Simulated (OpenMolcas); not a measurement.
# NH (imidogen) at USlater/cc-pVTZ

What is the energy change on altering one bond length of NH (imidogen) at USlater/cc-pVTZ? 

The results are computed with OpenMolcas 26.06.

**What is known from experiment.**

Q: What is the bond length?
A: The isotope-independent Born–Oppenheimer equilibrium distance is 103.606721 ± 0.000013 pm, derived from a Dunham analysis of rotational and ro-vibrational data for NH, ¹⁵NH, ND and ¹⁵ND [1].

Q: What are the rotational constants of ¹⁵ND?
A: Millimetre and submillimetre-wave spectroscopy of a discharge in ¹⁵N₂, D₂ and argon, in a cell cooled by liquid nitrogen, gives B₀ = 261083.4809 ± 0.0096 MHz and B₁ = 253597.797 ± 0.024 MHz, with 1σ statistical errors [1]. Zero-point motion places B₀ about 1.4 % below the equilibrium constant, as half the step from B₀ to B₁ shows.

Q: How large is the spin-spin splitting?
A: For ¹⁵ND in v = 0, the same spectra give the electron spin-spin parameter λ₀ = 27544.852 ± 0.022 MHz [1]; the zero-field splitting D is 2λ.

Q: What are the hyperfine constants?
A: In v = 0 of ¹⁵ND, the Fermi contact constants b_F are −26.519 ± 0.020 MHz for ¹⁵N and −10.062 ± 0.021 MHz for D, and the dipolar constants c are 95.154 ± 0.056 MHz and 14.236 ± 0.078 MHz [1]. The deuterium quadrupole coupling eQq is 0.271 ± 0.093 MHz [1], so its 1σ error is about a third of the value.

Q: Where does NH emit?
A: A peak at 336.0 nm in the optical emission of an Ar/H₂/N₂ hollow cathode discharge is attributed, with reference to earlier work, to the A ³Π–X ³Σ⁻ band [2]. It is the position of an emission band, not a vertical excitation energy.

Sources

[1] "The rotational spectrum of $^{15}$ND. Isotopic-independent Dunham-type analysis of the imidogen radical" (2018, arXiv:1811.02370)
[2] "Generation of Ammonia in a Pulsed Hollow Cathode Discharge Operated in an Ar/H2/N2 Gas Mixture Detected by Fourier Transform Infrared" (2024, doi:10.1021/acssuschemeng.4c08054)

The runs below aren't set against these values.

### 1 The system as given

NH has 2 atoms, charge 0, and is taken as a triplet. As SMILES, `[NH]`. Geometry: the measured bond length.

Bond lengths: N1–H2 1.036 Å.

### 2 A single-point energy at USlater/cc-pVTZ

Input file mol.xyz:

```xyz
2

N      0.000000     0.000000     0.000000
H      0.000000     0.000000     1.036210
```

Input file job.input:

```
>>> EXPORT MOLCAS_PRINT=2
&GATEWAY
BasLib=$CurrDir
Coord=mol.xyz
Basis=cc-pVTZ
Group=NoSym
&SEWARD
&SCF
UHF
Spin=3
KSDFT=HFS
PrOrbitals=0
```

The basis set cc-pVTZ is read from a file made from the Basis Set Exchange's data (not shown).

Command:

```bash
$ export MOLCAS_MEM=1860
$ pymolcas job.input > job.log
```

The log of the run:

```text
--- Start Module: gateway ---
[...]
--- Stop Module: gateway /rc=_RC_ALL_IS_WELL_ ---
--- Start Module: seward ---
[...]
      Basis functions           44
--- Stop Module: seward /rc=_RC_ALL_IS_WELL_ ---
--- Start Module: scf ---
[...]
       Convergence after  13 Iterations
[...]
::    Total KS-DFT energy                             -54.2627352442
[...]
      Total spin, S                                     1.0026002678
[...]
      Total electronic charge=    8.000000
      Total            charge=   -0.000000
[...]
      Dipole Moment (debye):
      Origin of the operator (angstrom)=    0.0000    0.0000    0.0696
                   X= -9.0229E-17               Y= -8.0512E-16               Z=  1.5389E+00           Total=  1.5389E+00
      Quadrupole Moment (debye*angstrom):
[...]
--- Stop Module: scf /rc=_RC_ALL_IS_WELL_ ---
[...]
```

Run time: 2.7 s. Hardware: 1 thread of Intel Xeon Platinum 8488C (Sapphire Rapids), shared host; peak memory 0.38 GiB.

### 3 The distorted shape, same level

Input file mol.xyz:

```xyz
2

N      0.000000     0.000000    -0.103590
H      0.000000     0.000000     1.036210
```

Input file job.input:

```
* HN Kohn-Sham DFT
>>> EXPORT MOLCAS_PRINT=2

&gateway
 baslib = $CurrDir
 coord = mol.xyz
 basis = cc-pVTZ
 group = NoSym

&seward

&scf
 uhf
 spin = 3
 ksdft = HFS
 prorbitals = 0
```

The basis set cc-pVTZ is read from a file made from the Basis Set Exchange's data (not shown).

Command:

```bash
$ export MOLCAS_MEM=1860
$ pymolcas job.input > job.log
```

The log of the run:

```text
--- Start Module: gateway ---
[...]
--- Stop Module: gateway /rc=_RC_ALL_IS_WELL_ ---
--- Start Module: seward ---
[...]
      Basis functions           44
--- Stop Module: seward /rc=_RC_ALL_IS_WELL_ ---
--- Start Module: scf ---
[...]
       Convergence after  14 Iterations
[...]
::    Total KS-DFT energy                             -54.2616939022
[...]
      Total spin, S                                     1.0038916076
[...]
      Total electronic charge=    8.000000
      Total            charge=   -0.000000
[...]
      Dipole Moment (debye):
      Origin of the operator (angstrom)=    0.0000    0.0000   -0.0271
                   X=  5.0644E-16               Y=  7.7417E-16               Z=  1.4373E+00           Total=  1.4373E+00
      Quadrupole Moment (debye*angstrom):
[...]
--- Stop Module: scf /rc=_RC_ALL_IS_WELL_ ---
[...]
```

Wall time 3 s (1 thread of Intel Xeon Platinum 8488C (Sapphire Rapids), shared host); peak memory 0.38 GiB.

### 4 Results

At USlater/cc-pVTZ:

| quantity | value |
| --- | --- |
| first shape: total energy | -54.26274 Eh |
| first shape: dipole moment | 1.54 D |
| first shape: HOMO energy (highest over α and β) | -6.70 eV |
| first shape: LUMO energy (lowest over α and β) | -2.67 eV |
| first shape: ⟨S²⟩ | 2.008 |
| distorted shape: total energy | -54.26169 Eh |
| distorted shape: dipole moment | 1.44 D |
| distorted shape: HOMO energy (highest over α and β) | -6.69 eV |
| distorted shape: LUMO energy (lowest over α and β) | -2.63 eV |
| distorted shape: ⟨S²⟩ | 2.012 |
| energy change with the N1–H2 bond stretched from 1.036 to 1.140 Å | 0.028 eV |

**Reading.** With the N1–H2 bond stretched from 1.036 to 1.140 Å the energy rises by 0.03 eV (2.7 kJ/mol). The first shape isn't relaxed at this level, so the change isn't measured from a minimum.
